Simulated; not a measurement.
A calculation on wurtzite ZnO returned lattice constant a 3.211 Å, lattice parameter c 5.183 Å, equilibrium volume per atom 11.57 Å³/atom, bulk modulus 152 GPa, cohesive energy 4.14 eV/atom.

For reference: lattice constant a 3.248 Å (measured, 4 K, zero-point motion not removed; as tabulated in arXiv:1206.3780); lattice parameter c 5.204 Å (measured, 4 K, zero-point motion not removed; as tabulated in arXiv:1206.3780); equilibrium volume per atom 11.89 Å³/atom (measured, 4 K, zero-point motion not removed; as tabulated in arXiv:1206.3780); bulk modulus 143 GPa (measured, temperature not stated, not corrected to a static lattice; as tabulated in Toher et al. (2017), arXiv:1611.05714); cohesive energy 3.8 ± 0.03 eV/atom (worked out here from tabulated enthalpies at 298 K, copied from a table, unchecked, brought to a static lattice with a Debye model, atoms in their spin–orbit ground levels; inputs from the CRC Handbook).

Which level of theory produced these numbers?
(A) rVV10
(B) PBEsol-D3(BJ)
(C) RPBE
(D) PBE

B, PBEsol-D3(BJ)

The others give: RPBE 3.318 Å, 5.352 Å, 12.76 Å³/atom, 116 GPa, 3.13 eV/atom; rVV10 3.283 Å, 5.314 Å, 12.40 Å³/atom, 132 GPa, 3.66 eV/atom; PBE 3.279 Å, 5.293 Å, 12.32 Å³/atom, 129 GPa, 3.54 eV/atom.

Unless a cell is named, each level is at its own relaxed cell (PBE 12.32, PBEsol-D3(BJ) 11.57, RPBE 12.76, rVV10 12.40 Å³/atom).

The program's density-functional and Hartree–Fock values are scalar-relativistic unless marked +SOC, with PAW data made under PBE.
